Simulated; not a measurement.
# HSCl (triplet): from Hartree-Fock to the top rungs at distance Cl1–H2 along a hydrogen transfer = 1.513 Å, cc-pVTZ

Aim: climb from Hartree-Fock through coupled cluster and multireference methods for HSCl (triplet) at one geometry and basis, and see what each rung misses.

Program: an electronic-structure code, Gaussian basis. Level of theory: cc-pVTZ, core rule «outside noble gas», up to 10 orbitals frozen. These are calculated values, not measurements.

To be run: UHF; CCSD(T) on ROHF; CCSD(T) on UHF; BCCD(T) on ROHF; CCSDT(Q) on ROHF; CCSDT(Q) on UHF; CASSCF and MRCISD+Q, 4 electrons in 4 orbitals; CASSCF and NEVPT2, 4 electrons in 4 orbitals; CASSCF and MRCISD+Q, 14 electrons in 9 orbitals; CASSCF and NEVPT2, 14 electrons in 9 orbitals.

2 further runs of the same task are left out: 2 for a known fault of the program.

### 1 What is computed

The geometry derives from fragments relaxed apart (PBE0/def2-TZVP) and kept rigid, so it is no stationary point. A hydrogen atom is moved between rigid fragments.

3 atoms, charge 0, spin multiplicity 3.

Atoms are counted from 1 here; the program's logs count them from 0.

Bond lengths: Cl1–H2 1.513 Å, H2–S3 1.474 Å. Angles: Cl1–H2–S3 180.0°.

Geometry (Å):

```xyz
3
ClHS
Cl    0.0000    0.0000   -1.5000
H     0.0000    0.0000    0.0130
S     0.0000    0.0000    1.4870
```

In the tables R marks a restricted open-shell determinant and U an unrestricted one; 'valence' is the active space of 14 electrons in 9 orbitals; 'pair' is the active space of 4 electrons in 4 orbitals; energies count from the table's Hartree-Fock row.

### 2 UHF

File in.yaml:

```yaml
crystal:
  periodic: [false, false, false]
  atoms:
    - {symbol: Cl, position_ang: [0.000000, 0.000000, -1.500000]}
    - {symbol: H, position_ang: [0.000000, 0.000000, 0.013000]}
    - {symbol: S, position_ang: [0.000000, 0.000000, 1.487000]}
basis:
  gaussian: {orbitals: cc-pVTZ}
magnetization: {spin_polarized: true, initial_magnetization: 2}
hamiltonian: {xc: hf}
output: {orbitals: {seedname: orbitals}}
```

Launch:

```sh
$ dft run in.yaml --threads 1 --pin off --events-out ev --progress --plain --max-ram 2816MiB --backend cpu
```

What it wrote:

```text
Functional definition: HF
  name "HF"
  cite "Fock, Z. Phys. 61, 126 (1930) doi:10.1007/BF01340294"
  parent pbe
  exchange = exact_x
  correlation = 0
790 factors; their error is unknown
mean field evaluation 1: about -23333.5860 eV, gradient 1.3e1 eV
mean field evaluation 2: about -23334.7183 eV, gradient 6.5e0 eV
mean field evaluation 4: about -23335.0464 eV, gradient 6.7e-1 eV
mean field evaluation 8: about -23335.0602 eV, gradient 1.1e-1 eV
mean field evaluation 16: about -23334.0173 eV, gradient 1.3e1 eV
mean field evaluation 32: about -23335.3629 eV, gradient 3.9e-2 eV
mean field evaluation 64: about -23334.2059 eV, gradient 2.6e-1 eV
mean field evaluation 96: about -23334.8276 eV, gradient 6.1e0 eV
mean field evaluation 128: about -23334.3114 eV, gradient 5.1e-1 eV
mean field evaluation 160: about -23335.0119 eV, gradient 7.7e0 eV
mean field -23335.55968698 eV, -857.5660010859 hartree, gradient 5.2e-6 eV, S^2 2.053191; 4 other end points of the search recorded, 0 dependent functions left out
reference -23335.55968698 eV, -857.5660010859 hartree; 18, 16 occupied and 64, 66 virtual orbitals, 790 factors
Total energy: -23335.55968698 eV, -857.5660010859 hartree
```

Run time: 4.9 s. Hardware: 1 thread of AMD EPYC 7R13, shared host.

From the report: ⟨S²⟩ of the determinant 2.053 (pure triplet: 2.00).

### 3 CCSD(T) on ROHF

in.yaml: that of step 2 with these lines changed.

```diff
@@ -8,4 +8,4 @@
   gaussian: {orbitals: cc-pVTZ}
-magnetization: {spin_polarized: true, initial_magnetization: 2}
-hamiltonian: {xc: hf}
-output: {orbitals: {seedname: orbitals}}
+magnetization: {spin_polarized: false, initial_magnetization: 2}
+correlation: {method: ccsd_t, electrons: outside_noble_gas}
+output: {forces: true}
```

The command is unchanged.

What it wrote:

```text
Functional definition: HF
  name "HF"
  cite "Fock, Z. Phys. 61, 126 (1930) doi:10.1007/BF01340294"
  parent pbe
  exchange = exact_x
  correlation = 0
474 factors; integrals over basis functions are off by at most 1.3e-3 eV
mean field evaluation 1: about -23333.8346 eV, gradient 1.8e1 eV
mean field evaluation 2: about -23333.8379 eV, gradient 1.8e1 eV
mean field evaluation 4: about -23334.5680 eV, gradient 1.3e1 eV
mean field evaluation 8: about -23335.2965 eV, gradient 5.5e-1 eV
mean field evaluation 16: about -23333.8346 eV, gradient 1.8e1 eV
mean field evaluation 32: about -23335.1533 eV, gradient 4.0e-4 eV
mean field evaluation 64: about -23334.1000 eV, gradient 9.7e-1 eV
mean field evaluation 96: about -23335.1181 eV, gradient 1.7e0 eV
mean field evaluation 128: about -23334.0329 eV, gradient 7.5e-2 eV
mean field evaluation 160: about -23335.1533 eV, gradient 1.1e-3 eV
mean field evaluation 192: about -23329.5575 eV, gradient 1.4e-3 eV
mean field evaluation 224: about -23333.9094 eV, gradient 3.5e-1 eV
mean field evaluation 256: about -23333.1853 eV, gradient 2.0e0 eV
mean field evaluation 288: about -23331.4652 eV, gradient 1.9e0 eV
mean field evaluation 320: about -23335.1533 eV, gradient 6.0e-4 eV
mean field evaluation 352: about -23329.4352 eV, gradient 1.2e1 eV
mean field evaluation 384: about -23333.9098 eV, gradient 2.3e-4 eV
mean field evaluation 416: about -23331.4580 eV, gradient 1.9e0 eV
mean field evaluation 448: about -23335.1533 eV, gradient 7.0e-4 eV
mean field evaluation 480: about -23329.7393 eV, gradient 1.1e1 eV
mean field evaluation 512: about -23333.9093 eV, gradient 2.9e-1 eV
mean field -23335.29828096 eV, -857.5563945920 hartree, gradient 8.6e-6 eV, S^2 2.000000; 13 other end points of the search recorded, 0 dependent functions left out
mean field evaluation 544: about -23334.0090 eV, gradient 1.3e1 eV
mean field evaluation 576: about -23335.5601 eV, gradient 1.2e-1 eV
mean field evaluation 608: about -23334.2078 eV, gradient 3.6e-2 eV
mean field evaluation 640: about -23334.2078 eV, gradient 3.9e-4 eV
determinant -23335.29828096 eV, -857.5563945920 hartree, with singles and doubles -23345.64525141 eV, -857.9366387427 hartree
determinant -23335.15330337 eV, -857.5510667638 hartree, with singles and doubles -23345.81893337 eV, -857.9430214370 hartree
determinant -23334.03297383 eV, -857.5098954125 hartree, with singles and doubles -23344.32177226 eV, -857.8880017810 hartree
determinant -23333.90976612 eV, -857.5053676126 hartree, with singles and doubles -23344.25787162 eV, -857.8856534759 hartree
determinant -23335.29828096 eV, -857.5563945920 hartree, with singles and doubles -23345.65177510 eV, -857.9368784838 hartree
determinant -23335.15330337 eV, -857.5510667638 hartree, with singles and doubles -23345.81905304 eV, -857.9430258346 hartree
10 core orbitals not correlated: weight in the atoms' cores, before any rotation towards them, 1.000 or more for the frozen orbitals, at most 0.000 for the correlated occupied ones
reference -23335.15330337 eV, -857.5510667638 hartree; 8, 6 occupied and 64, 66 virtual orbitals, 474 factors
second order -9.47039819 eV of doubles, -0.20037802 eV of singles
cycle   1  -10.66574618 eV  change    3.5e-6 eV  update   2.6e-6
cycle   2  -10.66574511 eV  change    1.1e-6 eV  update   1.8e-6
cycle   3  -10.66574437 eV  change    7.4e-7 eV  update   1.2e-6
cycle   4  -10.66574485 eV  change   -4.8e-7 eV  update   3.3e-7
cycle   5  -10.66574486 eV  change   -2.1e-9 eV  update   1.9e-7
perturbative correction -0.43719676 eV, -0.0160666845 hartree
the calculation of the forces begins
Total energy: -23346.25624498 eV, -857.9590923423 hartree
Atom 0 at     0.000000     0.000000    -1.500000 Å, force     0.000000    -0.000000     0.246331 eV/Å
Atom 1 at     0.000000     0.000000     0.013000 Å, force     0.000000     0.000000    -1.524668 eV/Å
Atom 2 at     0.000000     0.000000     1.487000 Å, force    -0.000000    -0.000000     1.278336 eV/Å
Dipole moment:     0.000000     0.000000     0.230252 e Å
```

It took 43 s on 1 thread of AMD EPYC 7R13, shared host; peak memory 0.45 GiB.

From the report: correlation -11.1029 eV; T1 0.020; largest double amplitude 0.06.

### 4 CCSD(T) on UHF

in.yaml: that of step 3 with these lines changed.

```diff
@@ -8,3 +8,3 @@
   gaussian: {orbitals: cc-pVTZ}
-magnetization: {spin_polarized: false, initial_magnetization: 2}
+magnetization: {spin_polarized: true, initial_magnetization: 2}
 correlation: {method: ccsd_t, electrons: outside_noble_gas}
```

The command is unchanged.

What it wrote:

```text
Functional definition: HF
  name "HF"
  cite "Fock, Z. Phys. 61, 126 (1930) doi:10.1007/BF01340294"
  parent pbe
  exchange = exact_x
  correlation = 0
474 factors; integrals over basis functions are off by at most 1.3e-3 eV
mean field evaluation 1: about -23334.0052 eV, gradient 1.3e1 eV
mean field evaluation 2: about -23334.0090 eV, gradient 1.3e1 eV
mean field evaluation 4: about -23335.4112 eV, gradient 1.9e0 eV
mean field evaluation 8: about -23335.4888 eV, gradient 5.5e-3 eV
mean field evaluation 16: about -23335.4799 eV, gradient 2.7e-1 eV
mean field evaluation 32: about -23335.5610 eV, gradient 5.3e-2 eV
mean field evaluation 64: about -23335.4888 eV, gradient 2.6e-6 eV
mean field evaluation 96: about -23335.5597 eV, gradient 2.5e-1 eV
mean field evaluation 128: about -23334.3316 eV, gradient 2.2e-6 eV
mean field evaluation 160: about -23335.3578 eV, gradient 3.9e0 eV
mean field evaluation 192: about -23334.3311 eV, gradient 9.5e-2 eV
mean field evaluation 224: about -23334.2078 eV, gradient 3.1e-2 eV
mean field evaluation 256: about -23334.0754 eV, gradient 4.5e0 eV
mean field evaluation 288: about -23334.3309 eV, gradient 1.0e-1 eV
mean field evaluation 320: about -23332.3079 eV, gradient 1.6e0 eV
mean field evaluation 352: about -23335.4888 eV, gradient 7.2e-3 eV
mean field evaluation 384: about -23330.3323 eV, gradient 9.1e0 eV
mean field evaluation 416: about -23334.3290 eV, gradient 2.2e-1 eV
mean field evaluation 448: about -23335.4887 eV, gradient 5.4e-2 eV
mean field evaluation 480: about -23335.5605 eV, gradient 7.8e-3 eV
mean field evaluation 512: about -23334.3316 eV, gradient 2.8e-3 eV
mean field evaluation 544: about -23332.3665 eV, gradient 9.1e-1 eV
mean field evaluation 576: about -23332.3120 eV, gradient 2.1e0 eV
mean field evaluation 608: about -23332.3113 eV, gradient 2.1e0 eV
mean field evaluation 640: about -23332.2176 eV, gradient 3.3e0 eV
mean field -23335.56048450 eV, -857.5660303942 hartree, gradient 3.9e-6 eV, S^2 2.053191; 12 other end points of the search recorded, 0 dependent functions left out
determinant -23335.56048450 eV, -857.5660303942 hartree, with singles and doubles -23345.83318844 eV, -857.9435453011 hartree
determinant -23335.48875293 eV, -857.5633943078 hartree, with singles and doubles -23345.65100487 eV, -857.9368501782 hartree
determinant -23334.33163636 eV, -857.5208710581 hartree, with singles and doubles -23344.38618826 eV, -857.8903690252 hartree
determinant -23334.20780879 eV, -857.5163204789 hartree, with singles and doubles -23344.26776286 eV, -857.8860169720 hartree
determinant -23335.56048450 eV, -857.5660303942 hartree, with singles and doubles -23345.83372920 eV, -857.9435651736 hartree
determinant -23335.48875293 eV, -857.5633943078 hartree, with singles and doubles -23345.65859706 eV, -857.9371291861 hartree
10 core orbitals not correlated: weight in the atoms' cores, before any rotation towards them, 1.000 or more for the frozen orbitals, at most 0.000 for the correlated occupied ones
reference -23335.56048450 eV, -857.5660303942 hartree; 8, 6 occupied and 64, 66 virtual orbitals, 474 factors
second order -9.11139480 eV of doubles, -0.00000000 eV of singles
cycle   1  -10.27324144 eV  change    3.3e-6 eV  update   2.9e-6
cycle   2  -10.27323782 eV  change    3.6e-6 eV  update   2.1e-6
cycle   3  -10.27323782 eV  change   -3.3e-9 eV  update   9.0e-7
cycle   4  -10.27323875 eV  change   -9.3e-7 eV  update   2.9e-7
perturbative correction -0.41858639 eV, -0.0153827661 hartree
the calculation of the forces begins
Total energy: -23346.25230964 eV, -857.9589477210 hartree
Atom 0 at     0.000000     0.000000    -1.500000 Å, force     0.000000    -0.000000     0.258788 eV/Å
Atom 1 at     0.000000     0.000000     0.013000 Å, force    -0.000000     0.000000    -1.535811 eV/Å
Atom 2 at     0.000000     0.000000     1.487000 Å, force     0.000000    -0.000000     1.277023 eV/Å
Dipole moment:     0.000000    -0.000000     0.231704 e Å
```

It took 45 s on 1 thread of AMD EPYC 7R13, shared host; peak memory 0.46 GiB.

From the report: ⟨S²⟩ of the determinant 2.053 (pure triplet: 2.00); correlation -10.6918 eV; T1 0.016; largest double amplitude 0.06.

### 5 BCCD(T) on ROHF

in.yaml: that of step 4 with these lines changed.

```diff
@@ -8,4 +8,3 @@
   gaussian: {orbitals: cc-pVTZ}
-magnetization: {spin_polarized: true, initial_magnetization: 2}
-correlation: {method: ccsd_t, electrons: outside_noble_gas}
-output: {forces: true}
+magnetization: {spin_polarized: false, initial_magnetization: 2}
+correlation: {method: bccd_t, electrons: outside_noble_gas}
```

Launch:

```sh
$ dft run in.yaml --threads 2 --pin off --events-out ev --progress --plain --max-ram 16896MiB --backend cuda --devices 0, --max-vram 18GiB
```

What it wrote:

```text
Functional definition: HF
  name "HF"
  cite "Fock, Z. Phys. 61, 126 (1930) doi:10.1007/BF01340294"
  parent pbe
  exchange = exact_x
  correlation = 0
474 factors; integrals over basis functions are off by at most 1.3e-3 eV
mean field evaluation 1: about -23333.8346 eV, gradient 1.8e1 eV
mean field evaluation 2: about -23333.8379 eV, gradient 1.8e1 eV
mean field evaluation 4: about -23334.5682 eV, gradient 1.3e1 eV
mean field evaluation 8: about -23335.2966 eV, gradient 5.5e-1 eV
mean field evaluation 16: about -23333.8346 eV, gradient 1.8e1 eV
mean field evaluation 32: about -23335.1533 eV, gradient 4.0e-4 eV
mean field evaluation 64: about -23334.0999 eV, gradient 9.8e-1 eV
mean field evaluation 96: about -23333.8621 eV, gradient 3.0e0 eV
mean field evaluation 128: about -23333.9098 eV, gradient 4.2e-2 eV
mean field evaluation 160: about -23335.1533 eV, gradient 8.1e-3 eV
mean field evaluation 192: about -23329.5575 eV, gradient 1.4e-3 eV
mean field evaluation 224: about -23333.9012 eV, gradient 1.1e0 eV
mean field evaluation 256: about -23333.2313 eV, gradient 5.9e0 eV
mean field evaluation 288: about -23331.4602 eV, gradient 4.3e0 eV
mean field evaluation 320: about -23335.1533 eV, gradient 2.6e-3 eV
mean field evaluation 352: about -23329.1078 eV, gradient 1.7e-4 eV
mean field evaluation 384: about -23333.9098 eV, gradient 8.8e-4 eV
mean field evaluation 416: about -23331.4548 eV, gradient 6.3e-1 eV
mean field evaluation 448: about -23335.1533 eV, gradient 2.9e-3 eV
mean field evaluation 480: about -23329.1078 eV, gradient 1.7e-4 eV
mean field evaluation 512: about -23333.9101 eV, gradient 2.9e-1 eV
mean field -23335.29828096 eV, -857.5563945920 hartree, gradient 8.6e-6 eV, S^2 2.000000; 13 other end points of the search recorded, 0 dependent functions left out
mean field evaluation 544: about -23334.0052 eV, gradient 1.3e1 eV
mean field evaluation 576: about -23335.5606 eV, gradient 1.1e-1 eV
mean field evaluation 608: about -23334.2086 eV, gradient 8.2e-3 eV
mean field evaluation 640: about -23334.2078 eV, gradient 1.3e-4 eV
determinant -23335.29828096 eV, -857.5563945920 hartree, with singles and doubles -23345.64524883 eV, -857.9366386478 hartree
determinant -23335.15330337 eV, -857.5510667638 hartree, with singles and doubles -23345.81892975 eV, -857.9430213039 hartree
determinant -23334.03297383 eV, -857.5098954125 hartree, with singles and doubles -23344.32176643 eV, -857.8880015665 hartree
determinant -23333.90976612 eV, -857.5053676126 hartree, with singles and doubles -23344.25786765 eV, -857.8856533297 hartree
determinant -23335.29828096 eV, -857.5563945920 hartree, with singles and doubles -23345.65177226 eV, -857.9368783793 hartree
determinant -23335.15330337 eV, -857.5510667638 hartree, with singles and doubles -23345.81904955 eV, -857.9430257064 hartree
10 core orbitals not correlated: weight in the atoms' cores, before any rotation towards them, 1.000 or more for the frozen orbitals, at most 0.000 for the correlated occupied ones
reference -23335.15330337 eV, -857.5510667638 hartree; 8, 6 occupied and 64, 66 virtual orbitals, 474 factors
second order -9.47039819 eV of doubles, -0.20037802 eV of singles
cycle   1  -10.67265184 eV  change   -6.9e-3 eV  update   5.4e-3
cycle   2  -10.67007335 eV  change    2.6e-3 eV  update   2.2e-3
cycle   3  -10.66846271 eV  change    1.6e-3 eV  update   1.2e-3
cycle   4  -10.66827384 eV  change    1.9e-4 eV  update   5.1e-4
cycle   5  -10.66833206 eV  change   -5.8e-5 eV  update   2.4e-4
cycle   6  -10.66836274 eV  change   -3.1e-5 eV  update   1.2e-4
cycle   7  -10.66838117 eV  change   -1.8e-5 eV  update   6.3e-5
cycle   8  -10.66837918 eV  change    2.0e-6 eV  update   1.9e-5
cycle   9  -10.66838283 eV  change   -3.6e-6 eV  update   7.3e-6
perturbative correction -0.43259508 eV, -0.0158975759 hartree
Total energy: -23346.25428127 eV, -857.9590201773 hartree
```

Wall time 6.5 s (1 × H100 (card shared with other runs) with 2 threads of AMD EPYC 7R13, shared host); peak host memory 0.8 GiB.

From the report: correlation -11.1010 eV; largest double amplitude 0.06.

### 6 CCSDT(Q) on ROHF

in.yaml: that of step 5 with these lines changed.

```diff
@@ -9,2 +9,2 @@
 magnetization: {spin_polarized: false, initial_magnetization: 2}
-correlation: {method: bccd_t, electrons: outside_noble_gas}
+correlation: {method: ccsdt_q, electrons: outside_noble_gas}
```

The command is unchanged.

What it wrote:

```text
Functional definition: HF
  name "HF"
  cite "Fock, Z. Phys. 61, 126 (1930) doi:10.1007/BF01340294"
  parent pbe
  exchange = exact_x
  correlation = 0
926 factors; integrals over basis functions are off by at most 2.6e-7 eV
mean field evaluation 1: about -23333.8346 eV, gradient 1.8e1 eV
mean field evaluation 2: about -23333.8380 eV, gradient 1.8e1 eV
mean field evaluation 4: about -23334.5685 eV, gradient 1.3e1 eV
mean field evaluation 8: about -23335.2967 eV, gradient 5.5e-1 eV
mean field evaluation 16: about -23333.8346 eV, gradient 1.8e1 eV
mean field evaluation 32: about -23335.1533 eV, gradient 4.6e-4 eV
mean field evaluation 64: about -23334.1000 eV, gradient 9.7e-1 eV
mean field evaluation 96: about -23333.8622 eV, gradient 3.0e0 eV
mean field evaluation 128: about -23333.9098 eV, gradient 4.2e-2 eV
mean field evaluation 160: about -23335.1533 eV, gradient 8.1e-3 eV
mean field evaluation 192: about -23329.5575 eV, gradient 1.5e-3 eV
mean field evaluation 224: about -23333.9012 eV, gradient 1.1e0 eV
mean field evaluation 256: about -23333.2311 eV, gradient 5.9e0 eV
mean field evaluation 288: about -23331.4604 eV, gradient 4.3e0 eV
mean field evaluation 320: about -23335.1533 eV, gradient 2.7e-3 eV
mean field evaluation 352: about -23329.1079 eV, gradient 1.8e-4 eV
mean field evaluation 384: about -23333.9098 eV, gradient 8.8e-4 eV
mean field evaluation 416: about -23331.4548 eV, gradient 6.4e-1 eV
mean field evaluation 448: about -23335.1533 eV, gradient 3.0e-3 eV
mean field evaluation 480: about -23329.1079 eV, gradient 1.8e-4 eV
mean field evaluation 512: about -23333.9101 eV, gradient 2.9e-1 eV
mean field -23335.29829762 eV, -857.5563952043 hartree, gradient 9.1e-6 eV, S^2 2.000000; 13 other end points of the search recorded, 0 dependent functions left out
mean field evaluation 544: about -23334.0052 eV, gradient 1.3e1 eV
mean field evaluation 576: about -23335.5606 eV, gradient 1.1e-1 eV
mean field evaluation 608: about -23334.2086 eV, gradient 8.2e-3 eV
mean field evaluation 640: about -23334.2078 eV, gradient 1.3e-4 eV
determinant -23335.29829762 eV, -857.5563952043 hartree, with singles and doubles -23345.64525949 eV, -857.9366390395 hartree
determinant -23335.15331874 eV, -857.5510673287 hartree, with singles and doubles -23345.81894425 eV, -857.9430218369 hartree
determinant -23334.03299194 eV, -857.5098960781 hartree, with singles and doubles -23344.32180655 eV, -857.8880030412 hartree
determinant -23333.90978528 eV, -857.5053683171 hartree, with singles and doubles -23344.25789023 eV, -857.8856541596 hartree
determinant -23335.29829762 eV, -857.5563952043 hartree, with singles and doubles -23345.65178252 eV, -857.9368787564 hartree
determinant -23335.15331874 eV, -857.5510673287 hartree, with singles and doubles -23345.81906422 eV, -857.9430262455 hartree
10 core orbitals not correlated: weight in the atoms' cores, before any rotation towards them, 1.000 or more for the frozen orbitals, at most 0.000 for the correlated occupied ones
reference -23335.15331874 eV, -857.5510673287 hartree; 8, 6 occupied and 64, 66 virtual orbitals, 926 factors
second order -9.47043056 eV of doubles, -0.20037780 eV of singles
cycle   1  -10.37585363 eV  change   -7.0e-1 eV  update   8.2e-2
cycle   2  -10.90871058 eV  change   -5.3e-1 eV  update   3.7e-2
cycle   3  -11.16962832 eV  change   -2.6e-1 eV  update   1.7e-2
cycle   4  -11.13875597 eV  change    3.1e-2 eV  update   6.1e-3
cycle   5  -11.12883810 eV  change    9.9e-3 eV  update   5.1e-3
cycle   6  -11.13561719 eV  change   -6.8e-3 eV  update   2.4e-3
cycle   7  -11.13734833 eV  change   -1.7e-3 eV  update   1.8e-3
cycle   8  -11.13707741 eV  change    2.7e-4 eV  update   7.9e-4
cycle   9  -11.13753200 eV  change   -4.5e-4 eV  update   4.5e-4
cycle  10  -11.13748804 eV  change    4.4e-5 eV  update   1.8e-4
cycle  11  -11.13704115 eV  change    4.5e-4 eV  update   8.9e-5
cycle  12  -11.13717228 eV  change   -1.3e-4 eV  update   4.6e-5
cycle  13  -11.13722206 eV  change   -5.0e-5 eV  update   1.9e-5
cycle  14  -11.13725948 eV  change   -3.7e-5 eV  update   1.1e-5
cycle  15  -11.13726513 eV  change   -5.6e-6 eV  update   4.6e-6
cycle  16  -11.13726013 eV  change    5.0e-6 eV  update   2.1e-6
cycle  17  -11.13725716 eV  change    3.0e-6 eV  update   9.6e-7
cycle  18  -11.13725769 eV  change   -5.3e-7 eV  update   3.8e-7
cycle  19  -11.13725869 eV  change   -1.0e-6 eV  update   1.6e-7
perturbative correction -0.02101606 eV, -0.0007723259 hartree
Total energy: -23346.31159349 eV, -857.9611263625 hartree
```

Run time: 30 s. Hardware: 1 × H100 (card shared with other runs) with 2 threads of AMD EPYC 7R13, shared host; peak host memory 1.4 GiB.

From the report: correlation -11.1583 eV; T1 0.020; largest double amplitude 0.07.

(Continued in part 2 of 2.)
